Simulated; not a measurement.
# C8H8: one molecule under many settings

Aim: run C8H8 under a spread of inputs, and see what each costs and gives.

The runs use an electronic-structure code, Gaussian basis; the settings change from run to run.

## Step 1: The molecule

An earlier PBE0-D4 in a triple-zeta def2 set relaxation fixed the geometry.

SMILES `c1ccc2c(c1)CC2`, 16 atoms, charge 0, spin multiplicity 1.

Atoms are counted from 1 here; the program's logs count them from 0.

Bond lengths: C1–C2 1.393 Å, C1–C6 1.395 Å, C1–H9 1.084 Å, C2–C3 1.395 Å, C2–H10 1.084 Å, C3–C4 1.379 Å, C3–H11 1.084 Å, C4–C5 1.388 Å, C4–C8 1.512 Å, C5–C6 1.379 Å, C5–C7 1.512 Å, C6–H12 1.084 Å, C7–C8 1.568 Å, C7–H13 1.092 Å, C7–H14 1.092 Å, C8–H15 1.092 Å, C8–H16 1.092 Å. Angles: C2–C1–C6 121.8°, C2–C1–H9 118.8°, C6–C1–H9 119.4°, C1–C2–C3 121.8°, C1–C2–H10 118.8°, C3–C2–H10 119.4°, C2–C3–C4 115.9°, C2–C3–H11 120.9°, C4–C3–H11 123.2°, C3–C4–C5 122.3°, C3–C4–C8 144.2°, C5–C4–C8 93.4°, C4–C5–C6 122.3°, C4–C5–C7 93.4°, C6–C5–C7 144.2°, C1–C6–C5 115.9°, C1–C6–H12 120.9°, C5–C6–H12 123.2° and more.

## Step 2: PBE0-DH/def2-SVP

Set apart from the defaults: atoms shaken by 0.15 Å.

The input, in.yaml:

```yaml
crystal:
  periodic: [false, false, false]
  atoms:
    - {symbol: C, position_ang: [0.477698, 1.985651, 0.967047]}
    - {symbol: C, position_ang: [-0.405582, 2.083192, -0.735363]}
    - {symbol: C, position_ang: [-0.548272, 0.940792, -1.310558]}
    - {symbol: C, position_ang: [-0.162859, -0.394925, -0.962080]}
    - {symbol: C, position_ang: [-0.039313, -0.074853, 0.781757]}
    - {symbol: C, position_ang: [0.544290, 0.909200, 1.513634]}
    - {symbol: C, position_ang: [0.318149, -2.035180, 0.690952]}
    - {symbol: C, position_ang: [-0.317392, -1.748779, -1.159418]}
    - {symbol: H, position_ang: [0.421386, 2.863546, 1.453092]}
    - {symbol: H, position_ang: [-0.310382, 2.600392, -0.952200]}
    - {symbol: H, position_ang: [-1.003850, 1.202158, -2.530239]}
    - {symbol: H, position_ang: [1.072083, 0.577734, 2.540689]}
    - {symbol: H, position_ang: [-0.368247, -2.208269, 1.306237]}
    - {symbol: H, position_ang: [1.305796, -2.345945, 0.604726]}
    - {symbol: H, position_ang: [0.150988, -2.102502, -1.552484]}
    - {symbol: H, position_ang: [-1.247303, -2.172865, -1.076716]}
basis:
  gaussian: {orbitals: def2-SVP}
hamiltonian: {xc: {name: PBE0-DH}}
output: {forces: true}
```

Command:

```bash
dft run in.yaml --threads 2 --pin off --events-out ev --progress --plain --max-ram 20480MiB --backend cpu
```

What it wrote, shortened:

```text
Functional definition: PBE0-DH
  name "PBE0-DH"
  cite "Brémond & Adamo, J. Chem. Phys. 135, 024106 (2011) doi:10.1063/1.3604569"
  cite "Perdew, Burke & Ernzerhof, Phys. Rev. Lett. 77, 3865 (1996) doi:10.1103/PhysRevLett.77.3865"
[...]
1575 factors; integrals over basis functions are off by at most 1.4e-3 eV
[...]
mean field -8368.72028110 eV, -307.5447978080 hartree, gradient 3.1e-6 eV, S^2 0.000000; 0 other end points of the search recorded, 0 dependent functions left out; unrestricted orbitals would lower it
8 core orbitals not correlated: weight in the atoms' cores, before any rotation towards them, 1.000 or more for the frozen orbitals, at most 0.000 for the correlated occupied ones
reference -8368.72030112 eV, -307.5447985438 hartree; 20, 20 occupied and 124, 124 virtual orbitals, 1575 factors
second order -38.66206613 eV of doubles, -0.00000000 eV of singles
[...]
Total energy: -8373.55305939 eV, -307.7223991343 hartree
Atom 0 at     0.477698     1.985651     0.967047 Å, force    -4.390172     9.102862   -10.414753 eV/Å
Atom 1 at    -0.405582     2.083192    -0.735363 Å, force   -12.846569   -98.376760    49.000336 eV/Å
Atom 2 at    -0.548272     0.940792    -1.310558 Å, force    -1.786765    -2.848973    -7.849871 eV/Å
Atom 3 at    -0.162859    -0.394925    -0.962080 Å, force    -1.411647     8.527189     8.261256 eV/Å
Atom 4 at    -0.039313    -0.074853     0.781757 Å, force     2.161627    -9.233841    -7.434723 eV/Å
Atom 5 at     0.544290     0.909200     1.513634 Å, force     2.214656   -11.097879     7.217391 eV/Å
Atom 6 at     0.318149    -2.035180     0.690952 Å, force     2.004900     7.152576    -8.297641 eV/Å
Atom 7 at    -0.317392    -1.748779    -1.159418 Å, force   -27.772941    20.320701    30.222275 eV/Å
Atom 8 at     0.421386     2.863546     1.453092 Å, force     0.841575     3.912061     1.428363 eV/Å
Atom 9 at    -0.310382     2.600392    -0.952200 Å, force    16.582624   100.777846   -42.222185 eV/Å
Atom 10 at    -1.003850     1.202158    -2.530239 Å, force     1.386564    -1.122030     3.158505 eV/Å
Atom 11 at     1.072083     0.577734     2.540689 Å, force    -1.398383     1.251332    -1.960872 eV/Å
Atom 12 at    -0.368247    -2.208269     1.306237 Å, force    -6.022322    -3.272378     5.521461 eV/Å
Atom 13 at     1.305796    -2.345945     0.604726 Å, force     1.895641    -0.698994     0.491052 eV/Å
Atom 14 at     0.150988    -2.102502    -1.552484 Å, force    31.278452   -23.572568   -26.746463 eV/Å
Atom 15 at    -1.247303    -2.172865    -1.076716 Å, force    -2.737239    -0.821141    -0.374132 eV/Å
Dipole moment:     0.082093    -0.199739     0.085808 e Å
```

It took 13 s on 2 threads of AMD EPYC 7R13, shared host; peak memory 0.6 GiB.

Largest force 110.653 eV/Å, dipole 1.12 D.

## Step 3: wB97X-V/aug-cc-pVTZ

Set apart from the defaults: charge +1, multiplicity 2, high accuracy.

The input, in.yaml:

```yaml
crystal:
  periodic: [false, false, false]
  atoms:
    - {symbol: C, position_ang: [0.364811, 1.967521, 0.769387]}
    - {symbol: C, position_ang: [-0.132958, 2.072199, -0.527696]}
    - {symbol: C, position_ang: [-0.464613, 0.945710, -1.280662]}
    - {symbol: C, position_ang: [-0.267905, -0.270947, -0.661918]}
    - {symbol: C, position_ang: [0.227902, -0.375218, 0.629875]}
    - {symbol: C, position_ang: [0.559221, 0.730595, 1.384332]}
    - {symbol: C, position_ang: [0.171824, -1.885845, 0.626404]}
    - {symbol: C, position_ang: [-0.386747, -1.768042, -0.834144]}
    - {symbol: H, position_ang: [0.606528, 2.875268, 1.311218]}
    - {symbol: H, position_ang: [-0.264499, 3.058469, -0.958953]}
    - {symbol: H, position_ang: [-0.851140, 1.043970, -2.289135]}
    - {symbol: H, position_ang: [0.947873, 0.666023, 2.394707]}
    - {symbol: H, position_ang: [-0.520366, -2.332885, 1.343619]}
    - {symbol: H, position_ang: [1.135216, -2.394490, 0.706652]}
    - {symbol: H, position_ang: [0.253959, -2.205855, -1.603031]}
    - {symbol: H, position_ang: [-1.401906, -2.149174, -0.966355]}
basis:
  gaussian: {orbitals: aug-cc-pVTZ}
total_charge: 1
magnetization: {spin_polarized: true, initial_magnetization: 1}
hamiltonian: {xc: {name: wB97X-V}}
accuracy: high
output: {forces: true}
```

Command:

```bash
dft run in.yaml --threads 2 --pin off --events-out ev --progress --plain --max-ram 20480MiB --backend cuda --devices 0, --max-vram 18GiB
```

What it wrote, shortened:

```text
Functional definition: wB97X-V
  name "wB97X-V"
  cite "Mardirossian & Head-Gordon, Phys. Chem. Chem. Phys. 16, 9904 (2014) doi:10.1039/C3CP54374A"
  cite "Becke, J. Chem. Phys. 107, 8554 (1997) doi:10.1063/1.475007"
  cite "Vydrov & Van Voorhis, J. Chem. Phys. 133, 244103 (2010) doi:10.1063/1.3521275"
[...]
      + integral(e_c_pw_opposite_spin*poly(b97_u_opposite, cos0, cos1)) + vv10(b, c)
8083 factors; integrals over basis functions are off by at most 4.2e-9 eV
972 factors; integrals over basis functions are off by at most 2.3e-9 eV
[...]
mean field -8417.20012799 eV, -309.3263993205 hartree, gradient 8.2e-8 eV, S^2 0.771815; 2 other end points of the search recorded, 0 dependent functions left out
[...]
reference -8417.20012762 eV, -309.3263993069 hartree; 28, 27 occupied and 524, 525 virtual orbitals, 8083 factors
Total energy: -8417.20012762 eV, -309.3263993069 hartree
[...]
Atom 6 at     0.171824    -1.885845     0.626404 Å, force    -0.007956     0.001373    -0.014479 eV/Å
Atom 7 at    -0.386747    -1.768042    -0.834144 Å, force     0.008288    -0.001700     0.014756 eV/Å
Atom 8 at     0.606528     2.875268     1.311218 Å, force     0.010950     0.014891     0.029007 eV/Å
Atom 9 at    -0.264499     3.058469    -0.958953 Å, force    -0.009431     0.019257    -0.026891 eV/Å
Atom 10 at    -0.851140     1.043970    -2.289135 Å, force     0.016010    -0.009820     0.043037 eV/Å
Atom 11 at     0.947873     0.666023     2.394707 Å, force    -0.017394    -0.003173    -0.043571 eV/Å
Atom 12 at    -0.520366    -2.332885     1.343619 Å, force     0.049346     0.105511     0.108447 eV/Å
Atom 13 at     1.135216    -2.394490     0.706652 Å, force     0.043548     0.107142     0.109987 eV/Å
Atom 14 at     0.253959    -2.205855    -1.603031 Å, force    -0.036016     0.122438    -0.095131 eV/Å
Atom 15 at    -1.401906    -2.149174    -0.966355 Å, force    -0.030081     0.123550    -0.096586 eV/Å
Dipole moment:     0.010766     0.184883     0.010772 e Å
```

Run time: 69 s. Hardware: 1 × H100 (card shared with other runs) with 2 threads of AMD EPYC 7R13, shared host; peak host memory 2.5 GiB.

Largest force 2.505 eV/Å, ⟨S²⟩ 0.772.

## Step 4: r2SCAN/6-31++G**

This run has the search for lower states set to light.

in.yaml: that of step 3 with these lines changed.

```diff
@@ -20,7 +20,4 @@
 basis:
-  gaussian: {orbitals: aug-cc-pVTZ}
-total_charge: 1
-magnetization: {spin_polarized: true, initial_magnetization: 1}
-hamiltonian: {xc: {name: wB97X-V}}
-accuracy: high
-output: {forces: true}
+  gaussian: {orbitals: "6-31++G**"}
+hamiltonian: {xc: {name: r2SCAN}}
+scf: {lower_state_search: light}
```

Command:

```bash
dft run in.yaml --threads 2 --pin off --events-out ev --progress --plain --max-ram 20480MiB --backend cpu
```

What it wrote:

```text
Functional definition: r2SCAN
  name "r2SCAN"
  cite "Furness, Kaplan, Ning, Perdew & Sun, J. Phys. Chem. Lett. 11, 8208 (2020) doi:10.1021/acs.jpclett.0c02405"
  cite "Furness, Kaplan, Ning, Perdew & Sun, J. Phys. Chem. Lett. 11, 9248 (2020) doi:10.1021/acs.jpclett.0c03077"
  parent r2scan
  parameter k0 = 0.174
  parameter k1 = 0.065
  parameter a1 = 4.9479
  exchange = r2scan_x(k0 = k0, k1 = k1, a1 = a1)
  correlation = r2scan_c
2016 factors; their error is unknown
mean field evaluation 1: about -8402.7507 eV, gradient 8.2e1 eV
mean field evaluation 2: about -8380.2224 eV, gradient 1.3e2 eV
mean field evaluation 4: about -8420.2152 eV, gradient 1.6e1 eV
mean field evaluation 8: about -8420.9144 eV, gradient 2.9e-1 eV
mean field evaluation 16: about -8420.7518 eV, gradient 1.3e-3 eV
mean field -8420.75184323 eV, -309.4569224481 hartree, gradient 4.8e-5 eV, S^2 0.000000; 0 other end points of the search recorded, 0 dependent functions left out
reference -8420.75188892 eV, -309.4569241270 hartree; 28, 28 occupied and 172, 172 virtual orbitals, 2016 factors
Total energy: -8420.75188892 eV, -309.4569241270 hartree
```

Run time: 6 s. Hardware: 2 threads of AMD EPYC 7R13, shared host; peak memory 0.32 GiB.

## Step 5: SPW92/ANO-RCC-VTZP

in.yaml: that of step 4 with these lines changed.

```diff
@@ -20,4 +20,4 @@
 basis:
-  gaussian: {orbitals: "6-31++G**"}
-hamiltonian: {xc: {name: r2SCAN}}
-scf: {lower_state_search: light}
+  gaussian: {orbitals: ANO-RCC-VTZP}
+hamiltonian: {xc: {name: SPW92}}
+output: {forces: true}
```

Command:

```bash
dft run in.yaml --threads 2 --pin off --events-out ev --progress --plain --max-ram 20480MiB --backend cuda --devices 0, --max-vram 18GiB
```

What it wrote, shortened:

```text
Functional definition: SPW92
  name "SPW92"
  cite "Dirac, Proc. Camb. Phil. Soc. 26, 376 (1930) doi:10.1017/S0305004100016108"
  cite "Slater, Phys. Rev. 81, 385 (1951) doi:10.1103/PhysRev.81.385"
  cite "Perdew & Wang, Phys. Rev. B 45, 13244 (1992) doi:10.1103/PhysRevB.45.13244"
[...]
2128 factors; their error is unknown
[...]
mean field -8353.96351424 eV, -307.0024966286 hartree, gradient 3.4e-5 eV, S^2 0.000000; 0 other end points of the search recorded, 0 dependent functions left out
[...]
reference -8353.96357875 eV, -307.0024989991 hartree; 28, 28 occupied and 324, 324 virtual orbitals, 2128 factors
Total energy: -8353.96357875 eV, -307.0024989991 hartree
Relativity: scalar
Atom 0 at     0.364811     1.967521     0.769387 Å, force    -0.082934    -0.326287    -0.195570 eV/Å
Atom 1 at    -0.132958     2.072199    -0.527696 Å, force     0.043680    -0.354176     0.155785 eV/Å
[...]
Atom 6 at     0.171824    -1.885845     0.626404 Å, force    -0.111239     0.455837    -0.329733 eV/Å
Atom 7 at    -0.386747    -1.768042    -0.834144 Å, force     0.161230     0.398006     0.379761 eV/Å
Atom 8 at     0.606528     2.875268     1.311218 Å, force     0.069894     0.260439     0.155491 eV/Å
Atom 9 at    -0.264499     3.058469    -0.958953 Å, force    -0.038702     0.282988    -0.123651 eV/Å
Atom 10 at    -0.851140     1.043970    -2.289135 Å, force    -0.113173     0.027772    -0.294744 eV/Å
Atom 11 at     0.947873     0.666023     2.394707 Å, force     0.113120    -0.020101     0.295375 eV/Å
Atom 12 at    -0.520366    -2.332885     1.343619 Å, force    -0.180973    -0.111539     0.182030 eV/Å
Atom 13 at     1.135216    -2.394490     0.706652 Å, force     0.250011    -0.126475     0.016039 eV/Å
Atom 14 at     0.253959    -2.205855    -1.603031 Å, force     0.168098    -0.109738    -0.195006 eV/Å
Atom 15 at    -1.401906    -2.149174    -0.966355 Å, force    -0.262760    -0.093995    -0.028846 eV/Å
Dipole moment:    -0.007042    -0.121560    -0.007119 e Å
```

It took 6.5 s on 1 × H100 (card shared with other runs) with 2 threads of AMD EPYC 7R13, shared host; peak host memory 1.2 GiB.

Largest force 0.573 eV/Å, dipole 0.59 D.

## Step 6: BLYP/def2-TZVPD

Options: atoms shaken by 0.15 Å, D3(BJ) dispersion.

The input, in.yaml:

```yaml
crystal:
  periodic: [false, false, false]
  atoms:
    - {symbol: C, position_ang: [0.494011, 1.793672, 0.884125]}
    - {symbol: C, position_ang: [-0.087433, 2.104960, -0.725703]}
    - {symbol: C, position_ang: [-0.538637, 0.773589, -1.360646]}
    - {symbol: C, position_ang: [-0.212794, -0.247896, -0.684975]}
    - {symbol: C, position_ang: [0.372256, -0.412826, 0.587503]}
    - {symbol: C, position_ang: [0.410523, 0.860300, 1.412644]}
    - {symbol: C, position_ang: [-0.163252, -2.220259, 0.555192]}
    - {symbol: C, position_ang: [-0.345964, -1.885778, -0.855470]}
    - {symbol: H, position_ang: [0.600898, 2.927767, 1.259453]}
    - {symbol: H, position_ang: [-0.304569, 3.058925, -0.959078]}
    - {symbol: H, position_ang: [-0.599745, 1.093207, -2.141463]}
    - {symbol: H, position_ang: [0.986288, 0.566855, 2.120847]}
    - {symbol: H, position_ang: [-0.274039, -2.393340, 1.390272]}
    - {symbol: H, position_ang: [1.213952, -2.418382, 0.470330]}
    - {symbol: H, position_ang: [0.110726, -2.144872, -1.317334]}
    - {symbol: H, position_ang: [-1.340897, -2.146647, -0.862402]}
basis:
  gaussian: {orbitals: def2-TZVPD}
hamiltonian: {xc: {name: BLYP}, dispersion: d3bj}
output: {forces: true}
```

Same command.

What it wrote, shortened:

```text
Functional definition: BLYP
  name "BLYP"
  cite "Becke, Phys. Rev. A 38, 3098 (1988) doi:10.1103/PhysRevA.38.3098"
  cite "Lee, Yang & Parr, Phys. Rev. B 37, 785 (1988) doi:10.1103/PhysRevB.37.785"
[...]
1800 factors; their error is unknown
[...]
mean field -8403.15364196 eV, -308.8102004799 hartree, gradient 4.1e-5 eV, S^2 0.000000; 0 other end points of the search recorded, 0 dependent functions left out
[...]
reference -8403.15410490 eV, -308.8102174925 hartree; 28, 28 occupied and 340, 340 virtual orbitals, 1800 factors
Total energy: -8404.09979849 eV, -308.8449710911 hartree
Atom 0 at     0.494011     1.793672     0.884125 Å, force    -1.127835    32.875031   -18.614359 eV/Å
Atom 1 at    -0.087433     2.104960    -0.725703 Å, force     0.689557    -8.188575     4.858558 eV/Å
Atom 2 at    -0.538637     0.773589    -1.360646 Å, force     2.610410     5.663390    13.293702 eV/Å
[...]
Atom 6 at    -0.163252    -2.220259     0.555192 Å, force    12.084420     6.630446   -12.675317 eV/Å
Atom 7 at    -0.345964    -1.885778    -0.855470 Å, force   -31.520937    19.814378    29.794579 eV/Å
Atom 8 at     0.600898     2.927767     1.259453 Å, force     0.547479    -2.411654    -0.033222 eV/Å
Atom 9 at    -0.304569     3.058925    -0.959078 Å, force    -0.497899     3.133645    -1.274701 eV/Å
Atom 10 at    -0.599745     1.093207    -2.141463 Å, force    -2.795462     4.120252   -16.796483 eV/Å
Atom 11 at     0.986288     0.566855     2.120847 Å, force     2.787066    -1.018950     6.508669 eV/Å
Atom 12 at    -0.274039    -2.393340     1.390272 Å, force    -3.855848    -3.966330    14.493723 eV/Å
Atom 13 at     1.213952    -2.418382     0.470330 Å, force    -2.943511    -0.508934     0.820880 eV/Å
Atom 14 at     0.110726    -2.144872    -1.317334 Å, force    30.092453   -17.980412   -30.909867 eV/Å
Atom 15 at    -1.340897    -2.146647    -0.862402 Å, force    -2.825357    -0.529745    -2.217291 eV/Å
Dipole moment:    -0.091961    -0.078383    -0.049872 e Å
```

Wall time 3.3 s (1 × H100 (card shared with other runs) with 2 threads of AMD EPYC 7R13, shared host); peak host memory 0.89 GiB.

Largest force 47.685 eV/Å, dipole 0.63 D.

## Step 7: CAM-B3LYP/aug-cc-pVTZ

Options: charge +1, multiplicity 2, D3(BJ) with three-body dispersion.

The input, in.yaml:

```yaml
crystal:
  periodic: [false, false, false]
  atoms:
    - {symbol: C, position_ang: [0.364811, 1.967521, 0.769387]}
    - {symbol: C, position_ang: [-0.132958, 2.072199, -0.527696]}
    - {symbol: C, position_ang: [-0.464613, 0.945710, -1.280662]}
    - {symbol: C, position_ang: [-0.267905, -0.270947, -0.661918]}
    - {symbol: C, position_ang: [0.227902, -0.375218, 0.629875]}
    - {symbol: C, position_ang: [0.559221, 0.730595, 1.384332]}
    - {symbol: C, position_ang: [0.171824, -1.885845, 0.626404]}
    - {symbol: C, position_ang: [-0.386747, -1.768042, -0.834144]}
    - {symbol: H, position_ang: [0.606528, 2.875268, 1.311218]}
    - {symbol: H, position_ang: [-0.264499, 3.058469, -0.958953]}
    - {symbol: H, position_ang: [-0.851140, 1.043970, -2.289135]}
    - {symbol: H, position_ang: [0.947873, 0.666023, 2.394707]}
    - {symbol: H, position_ang: [-0.520366, -2.332885, 1.343619]}
    - {symbol: H, position_ang: [1.135216, -2.394490, 0.706652]}
    - {symbol: H, position_ang: [0.253959, -2.205855, -1.603031]}
    - {symbol: H, position_ang: [-1.401906, -2.149174, -0.966355]}
basis:
  gaussian: {orbitals: aug-cc-pVTZ}
total_charge: 1
magnetization: {spin_polarized: true, initial_magnetization: 1}
hamiltonian: {xc: {name: CAM-B3LYP}, dispersion: d3bjatm}
```

Launched as before.

What it wrote, shortened:

```text
Functional definition: CAM-B3LYP
  name "CAM-B3LYP"
  cite "Yanai, Tew & Handy, Chem. Phys. Lett. 393, 51 (2004) doi:10.1016/j.cplett.2004.06.011"
  cite "Iikura, Tsuneda, Yanai & Hirao, J. Chem. Phys. 115, 3540 (2001) doi:10.1063/1.1383587"
  cite "Becke, Phys. Rev. A 38, 3098 (1988) doi:10.1103/PhysRevA.38.3098"
  cite "Lee, Yang & Parr, Phys. Rev. B 37, 785 (1988) doi:10.1103/PhysRevB.37.785"
  cite "Vosko, Wilk & Nusair, Can. J. Phys. 58, 1200 (1980) doi:10.1139/p80-159"
[...]
  # Exact exchange under (alpha + beta erf(omega r))/r, Becke's under what is left of 1/r.
[...]
2088 factors; their error is unknown
877 factors; integrals over basis functions are off by at most 3.1e-5 eV
[...]
mean field -8414.66785654 eV, -309.2333400610 hartree, gradient 1.8e-5 eV, S^2 0.771277; 2 other end points of the search recorded, 0 dependent functions left out
reference -8414.66801457 eV, -309.2333458685 hartree; 28, 27 occupied and 524, 525 virtual orbitals, 2088 factors
Total energy: -8415.00073018 eV, -309.2455729417 hartree
```

It took 10 s on 1 × H100 (card shared with other runs) with 2 threads of AMD EPYC 7R13, shared host; peak host memory 1.4 GiB.

⟨S²⟩ 0.771.

## Step 8: B97/cc-pVTZ

This run has charge +1, multiplicity 2, density fitting with def2-universal-jkfit.

in.yaml: that of step 7 with these lines changed.

```diff
@@ -20,5 +20,6 @@
 basis:
-  gaussian: {orbitals: aug-cc-pVTZ}
+  gaussian: {orbitals: cc-pVTZ, fitting: {mean_field: def2-universal-jkfit}}
 total_charge: 1
 magnetization: {spin_polarized: true, initial_magnetization: 1}
-hamiltonian: {xc: {name: CAM-B3LYP}, dispersion: d3bjatm}
+hamiltonian: {xc: {name: B97}}
+output: {forces: true}
```

The command is unchanged.

What it wrote, shortened:

```text
Functional definition: B97
  name "B97"
  cite "Becke, J. Chem. Phys. 107, 8554 (1997) doi:10.1063/1.475007"
[...]
      + integral(e_c_pw_opposite_spin*poly(b97_u_opposite, cos0, cos1, cos2))
744 factors; integrals over basis functions are off by at most 8.9e-1 eV
[...]
mean field -8416.78177142 eV, -309.3110250001 hartree, gradient 1.0e-5 eV, S^2 0.762019; 3 other end points of the search recorded, 0 dependent functions left out
[...]
reference -8416.78179979 eV, -309.3110260425 hartree; 28, 27 occupied and 324, 325 virtual orbitals, 744 factors
Total energy: -8416.78179979 eV, -309.3110260425 hartree
Atom 0 at     0.364811     1.967521     0.769387 Å, force     0.799304    -0.439156     2.097214 eV/Å
Atom 1 at    -0.132958     2.072199    -0.527696 Å, force    -0.830201    -0.097908    -2.129008 eV/Å
[...]
Atom 6 at     0.171824    -1.885845     0.626404 Å, force     0.047096     0.005757     0.128196 eV/Å
Atom 7 at    -0.386747    -1.768042    -0.834144 Å, force    -0.045002     0.025592    -0.126031 eV/Å
Atom 8 at     0.606528     2.875268     1.311218 Å, force     0.008473     0.003045     0.023763 eV/Å
Atom 9 at    -0.264499     3.058469    -0.958953 Å, force    -0.008340     0.006675    -0.023086 eV/Å
Atom 10 at    -0.851140     1.043970    -2.289135 Å, force     0.019166    -0.008173     0.051034 eV/Å
Atom 11 at     0.947873     0.666023     2.394707 Å, force    -0.020263    -0.000259    -0.051308 eV/Å
Atom 12 at    -0.520366    -2.332885     1.343619 Å, force     0.057906     0.056809     0.143480 eV/Å
Atom 13 at     1.135216    -2.394490     0.706652 Å, force     0.057546     0.058352     0.142913 eV/Å
Atom 14 at     0.253959    -2.205855    -1.603031 Å, force    -0.049884     0.079425    -0.135517 eV/Å
Atom 15 at    -1.401906    -2.149174    -0.966355 Å, force    -0.049390     0.080856    -0.134882 eV/Å
Dipole moment:     0.009202     0.157974     0.009199 e Å
```

It took 6.5 s on 1 × H100 (card shared with other runs) with 2 threads of AMD EPYC 7R13, shared host; peak host memory 1 GiB.

Largest force 2.467 eV/Å, ⟨S²⟩ 0.762.

(Part 1 of 2 ends here.)
